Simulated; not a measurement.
# SiN (doublet): correlated methods under varied settings

What do other methods and options give for SiN (doublet) at this geometry, and how long do they take?

The runs use an electronic-structure code, Gaussian basis; the settings change from run to run.

12 further runs of the same task are left out: 1 for a known fault of the program, 3 that didn't finish, 8 set aside as unsound or not needed.

## Step 1: The geometry

The geometry is a PBE0/def2-TZVP stationary point (not a proven minimum).

2 atoms, charge 0, spin multiplicity 2.

Atoms are counted from 1 here; the program's logs count them from 0.

Bond lengths: Si1–N2 1.564 Å.

## Step 2: CCSD on ROHF/cc-pVTZ

in.yaml reads:

```yaml
crystal:
  periodic: [false, false, false]
  atoms:
    - {symbol: Si, position_ang: [0.000000, 0.000000, 0.000000]}
    - {symbol: N, position_ang: [0.000000, 0.000000, 1.563809]}
basis:
  gaussian: {orbitals: cc-pVTZ}
magnetization: {spin_polarized: false, initial_magnetization: 1}
correlation: {method: ccsd, electrons: valence}
scf: {lower_state_search: off}
```

Run with:

```bash
$ dft run in.yaml --threads 1 --pin off --events-out ev --progress --plain --max-ram 2393MiB
```

Log (excerpt; [...] marks lines left out):

```text
Functional definition: HF
  name "HF"
  cite "Fock, Z. Phys. 61, 126 (1930) doi:10.1007/BF01340294"
  parent pbe
[...]
389 factors; integrals over basis functions are off by at most 1.8e-3 eV
[...]
mean field -9341.28362519 eV, -343.2858414764 hartree, gradient 1.4e-6 eV, S^2 0.750000; 0 other end points of the search recorded, 0 dependent functions left out
6 core orbitals not correlated: weight in the atoms' cores, before any rotation towards them, 1.000 or more for the frozen orbitals, at most 0.000 for the correlated occupied ones
reference -9341.28362519 eV, -343.2858414764 hartree; 5, 4 occupied and 53, 54 virtual orbitals, 389 factors
second order -7.46129174 eV of doubles, -0.10302945 eV of singles
cycle   1  -7.48773688 eV  change    7.9e-2 eV  update   1.3e-1
[...]
cycle  14  -8.07880814 eV  change    7.6e-6 eV  update   7.8e-6
Total energy: -9349.36243333 eV, -343.5827321995 hartree
Checks for a lower state left out: stability, starts, cluster_reference, orbital_swaps, neighbouring_geometries, increment
```

Run time: 1.1 s. Hardware: 1 thread of Arm Neoverse V1, shared host.

From the report: correlation -8.0788 eV; T1 0.065; largest double amplitude 0.08.

## Step 3: CASSCF(7,6)/6-31G

in.yaml reads:

```yaml
crystal:
  periodic: [false, false, false]
  atoms:
    - {symbol: Si, position_ang: [0.000000, 0.000000, 0.000000]}
    - {symbol: N, position_ang: [0.000000, 0.000000, 1.563809]}
basis:
  gaussian: {orbitals: 6-31G}
magnetization: {spin_polarized: false, initial_magnetization: 1}
correlation: {active_space: {window: {electrons: 7, orbitals: 6}, states: [{multiplicity: 2, weights: [0.5, 0.5, 1]}], root: 2}}
```

The command is unchanged.

Log (excerpt; [...] marks lines left out):

```text
Functional definition: HF
  name "HF"
  cite "Fock, Z. Phys. 61, 126 (1930) doi:10.1007/BF01340294"
  parent pbe
[...]
457 factors; integrals over basis functions are off by at most 4.1e-8 eV
[...]
mean field -9338.48164558 eV, -343.1828706249 hartree, gradient 5.4e-6 eV, S^2 0.750000; 11 other end points of the search recorded, 0 dependent functions left out
reference -9338.48164558 eV, -343.1828706249 hartree; 11, 10 occupied and 11, 12 virtual orbitals, 457 factors
state -9341.12483049 eV, -343.2800058788 hartree
state -9340.05817069 eV, -343.2408068542 hartree
state -9340.05817069 eV, -343.2408068542 hartree
an earlier search ended where averaged states of different weights were degenerate, so these states were given the mean of their weights and the orbitals were optimised with it
Total energy: -9340.05817069 eV, -343.2408068542 hartree
```

Wall time 1.2 s (1 thread of Arm Neoverse V1, shared host).

From the report: 300 determinants; active occupations (of the averaged states) 1.96, 1.75, 1.55, 1.55, 0.09, 0.09.

## Step 4: MRCISD+Q(7,7)/6-31G

in.yaml reads:

```yaml
crystal:
  periodic: [false, false, false]
  atoms:
    - {symbol: Si, position_ang: [0.000000, 0.000000, 0.000000]}
    - {symbol: N, position_ang: [0.000000, 0.000000, 1.563809]}
basis:
  gaussian: {orbitals: 6-31G}
magnetization: {spin_polarized: false, initial_magnetization: 1}
hamiltonian: {pseudopotentials: {relativity: scalar}}
correlation: {method: fic_mrcisd_q, electrons: outside_noble_gas, active_space: {window: {electrons: 7, orbitals: 7}}}
```

The command is unchanged.

Log (excerpt; [...] marks lines left out):

```text
Functional definition: HF
  name "HF"
  cite "Fock, Z. Phys. 61, 126 (1930) doi:10.1007/BF01340294"
  parent pbe
[...]
275 factors; integrals over basis functions are off by at most 7.4e-5 eV
[...]
mean field -9354.07668760 eV, -343.7559778485 hartree, gradient 1.8e-6 eV, S^2 0.750000; 12 other end points of the search recorded, 0 dependent functions left out
reference -9354.07668760 eV, -343.7559778485 hartree; 11, 10 occupied and 11, 12 virtual orbitals, 275 factors
state -9357.36229712 eV, -343.8767217711 hartree
contracted CI cycle   1: correlation 0.00000000 eV, 0.0000000000 hartree, residual 1.06e1 eV
contracted CI cycle   2: correlation -1.72914736 eV, -0.0635449934 hartree, residual 2.22e0 eV
contracted CI cycle   3: correlation -1.81393791 eV, -0.0666609886 hartree, residual 6.40e-1 eV
contracted CI cycle   4: correlation -1.82016759 eV, -0.0668899251 hartree, residual 1.70e-1 eV
contracted CI cycle   5: correlation -1.82063526 eV, -0.0669071118 hartree, residual 4.89e-2 eV
contracted CI cycle   6: correlation -1.82067267 eV, -0.0669084866 hartree, residual 1.50e-2 eV
contracted CI cycle   7: correlation -1.82067616 eV, -0.0669086146 hartree, residual 4.02e-3 eV
contracted CI cycle   8: correlation -1.82067643 eV, -0.0669086246 hartree, residual 1.09e-3 eV
state -9357.36229712 eV, -343.8767217711 hartree; corrected -9359.24814502 eV, -343.9460254034 hartree
Total energy: -9359.24814502 eV, -343.9460254034 hartree
Relativity: scalar
```

Wall time 3.8 s (1 thread of Arm Neoverse V1, shared host).

From the report: 321 determinants; active occupations 1.94, 1.90, 1.90, 1.03, 0.10, 0.10, 0.02.

## Step 5: NEVPT4(SD)(5,5)/6-31G

Edit in.yaml of step 4 so:

```diff
@@ -9,2 +9,3 @@
 hamiltonian: {pseudopotentials: {relativity: scalar}}
-correlation: {method: fic_mrcisd_q, electrons: outside_noble_gas, active_space: {window: {electrons: 7, orbitals: 7}}}
+correlation: {method: fic_nevpt4_sd, electrons: all, active_space: {window: {electrons: 5, orbitals: 5}}}
+accuracy: high
```

Launched as before.

Log (excerpt; [...] marks lines left out):

```text
Functional definition: HF
  name "HF"
  cite "Fock, Z. Phys. 61, 126 (1930) doi:10.1007/BF01340294"
  parent pbe
[...]
471 factors; integrals over basis functions are off by at most 3.4e-9 eV
[...]
mean field -9354.07682470 eV, -343.7559828868 hartree, gradient 1.4e-8 eV, S^2 0.750000; 12 other end points of the search recorded, 0 dependent functions left out
reference -9354.07682470 eV, -343.7559828868 hartree; 11, 10 occupied and 11, 12 virtual orbitals, 471 factors
state -9356.23611155 eV, -343.8353352147 hartree
state -9356.23611155 eV, -343.8353352147 hartree; corrected -9359.13917699 eV, -343.9420209018 hartree
state -9355.73610961 eV, -343.8169604823 hartree
state -9355.73610961 eV, -343.8169604823 hartree; corrected -9358.80746277 eV, -343.9298306292 hartree
state -9356.23611155 eV, -343.8353352147 hartree; corrected -9359.13917699 eV, -343.9420209018 hartree
the orbitals are reached from a further start. From the first start the search ends at -9355.73608829 eV, -343.8169596989 hartree
Total energy: -9359.13917699 eV, -343.9420209018 hartree
Relativity: scalar
```

Run time: 2.3 s. Hardware: 1 thread of Arm Neoverse V1, shared host.

From the report: 28 determinants; active occupations 1.91, 1.91, 1.00, 0.09, 0.09.

## Step 6: CCSD/6-31G*

in.yaml reads:

```yaml
crystal:
  periodic: [false, false, false]
  atoms:
    - {symbol: Si, position_ang: [0.000000, 0.000000, 0.000000]}
    - {symbol: N, position_ang: [0.000000, 0.000000, 1.563809]}
basis:
  gaussian: {orbitals: "6-31G*", point_charges: [{charge: 0.50, position_ang: [2.935, -0.604, 0.337]}]}
magnetization: {spin_polarized: false, initial_magnetization: 1}
hamiltonian: {xc: {name: r2SCAN}}
correlation: {method: ccsd, electrons: outside_noble_gas, diis_vectors: 1}
accuracy: high
```

Launched as before.

Log (excerpt; [...] marks lines left out):

```text
Functional definition: r2SCAN
  name "r2SCAN"
  cite "Furness, Kaplan, Ning, Perdew & Sun, J. Phys. Chem. Lett. 11, 8208 (2020) doi:10.1021/acs.jpclett.0c02405"
  cite "Furness, Kaplan, Ning, Perdew & Sun, J. Phys. Chem. Lett. 11, 9248 (2020) doi:10.1021/acs.jpclett.0c03077"
  parent r2scan
[...]
594 factors; integrals over basis functions are off by at most 3.2e-9 eV
[...]
mean field -9361.85093128 eV, -344.0416760340 hartree, gradient 4.2e-8 eV, S^2 0.750000; 6 other end points of the search recorded, 0 dependent functions left out
[...]
6 core orbitals not correlated: weight in the atoms' cores, before any rotation towards them, 1.000 or more for the frozen orbitals, at most 0.000 for the correlated occupied ones
reference -9339.39657826 eV, -343.2164937808 hartree; 5, 4 occupied and 23, 24 virtual orbitals, 594 factors
second order -7.42471487 eV of doubles, -0.38748183 eV of singles
cycle   1  -6.60545707 eV  change     1.2e0 eV  update   1.7e-1
[...]
cycle 149  -7.31653301 eV  change   9.2e-10 eV  update   1.1e-9
WARN: the results are in doubt because among natural orbitals full CI differs from the method by -0.186 eV
Total energy: -9346.71311128 eV, -343.4853714097 hartree
In doubt: among natural orbitals full CI differs from the method by -0.186 eV
```

Run time: 11 s. Hardware: 1 thread of Arm Neoverse V1, shared host.

From the report: correlation -7.3165 eV; T1 0.021; largest double amplitude 0.10. The orbitals are Kohn-Sham ones, so correlation energy and T1 don't compare with those on Hartree-Fock orbitals. Mind the lines of doubt at the end of the log.

## Step 7: CCSDT(Q)/B/cc-pVDZ

in.yaml reads:

```yaml
crystal:
  periodic: [false, false, false]
  atoms:
    - {symbol: Si, position_ang: [0.000000, 0.000000, 0.000000]}
    - {symbol: N, position_ang: [0.000000, 0.000000, 1.563809]}
basis:
  gaussian: {orbitals: cc-pVDZ}
magnetization: {spin_polarized: true, initial_magnetization: 1}
hamiltonian: {xc: {name: r2SCAN}}
correlation: {method: ccsdt_q_b, electrons: outside_noble_gas}
accuracy: high
```

The command is unchanged.

Log (excerpt; [...] marks lines left out):

```text
Functional definition: r2SCAN
  name "r2SCAN"
  cite "Furness, Kaplan, Ning, Perdew & Sun, J. Phys. Chem. Lett. 11, 8208 (2020) doi:10.1021/acs.jpclett.0c02405"
  cite "Furness, Kaplan, Ning, Perdew & Sun, J. Phys. Chem. Lett. 11, 9248 (2020) doi:10.1021/acs.jpclett.0c03077"
  parent r2scan
[...]
618 factors; integrals over basis functions are off by at most 3.3e-9 eV
[...]
mean field -9362.35050620 eV, -344.0600350737 hartree, gradient 1.5e-8 eV, S^2 0.781806; 7 other end points of the search recorded, 0 dependent functions left out
6 core orbitals not correlated: weight in the atoms' cores, before any rotation towards them, 1.000 or more for the frozen orbitals, at most 0.000 for the correlated occupied ones
reference -9340.06507267 eV, -343.2410604972 hartree; 5, 4 occupied and 21, 22 virtual orbitals, 618 factors
second order -7.23372159 eV of doubles, -0.28791936 eV of singles
cycle   1  -6.47224174 eV  change     1.1e0 eV  update   1.8e-1
[...]
cycle  36  -7.61424343 eV  change   2.2e-10 eV  update  2.0e-10
perturbative correction -0.07728475 eV, -0.0028401621 hartree
Total energy: -9347.75660085 eV, -343.5237189442 hartree
```

Run time: 21 s. Hardware: 1 thread of Arm Neoverse V1, shared host.

From the report: ⟨S²⟩ of the determinant 0.782 (pure doublet: 0.75); correlation -7.6915 eV; T1 0.011; largest double amplitude 0.11. The orbitals are Kohn-Sham ones, so correlation energy and T1 don't compare with those on Hartree-Fock orbitals.

## Step 8: All runs side by side

 † marks a result that the program doubts.

```
                                                    level         correlated  functions  energy (eV)   time
                                     CCSD on ROHF/cc-pVTZ            valence         64   -9349.3624  1.1 s
         CASSCF(7,6)/6-31G (excited root 2 of an average)                            22   -9340.0582  1.2 s
                     MRCISD+Q(7,7)/6-31G (relativity set)  outside noble gas         22   -9359.2481  3.8 s
                   NEVPT4(SD)(5,5)/6-31G (relativity set)                all         22   -9359.1392  2.3 s
CCSD/6-31G* (beside a point charge, on r2SCAN orbitals) †  outside noble gas         34   -9346.7131   11 s
                  CCSDT(Q)/B/cc-pVDZ (on r2SCAN orbitals)  outside noble gas         32   -9347.7566   21 s
```

## Step 9: Outcome

| quantity | value |
| --- | --- |
| runs | 6 |
| quickest | CCSD on ROHF/cc-pVTZ, 1.1 s |
| slowest | CCSDT(Q)/B/cc-pVDZ (on r2SCAN orbitals), 21 s |

Total energies in different bases, with other cores or another treatment of relativity can't be set against each other. CCSDT(Q)/B/cc-pVDZ (on r2SCAN orbitals) took 20 times as long as CCSD on ROHF/cc-pVTZ; the jobs differ in more than the method.
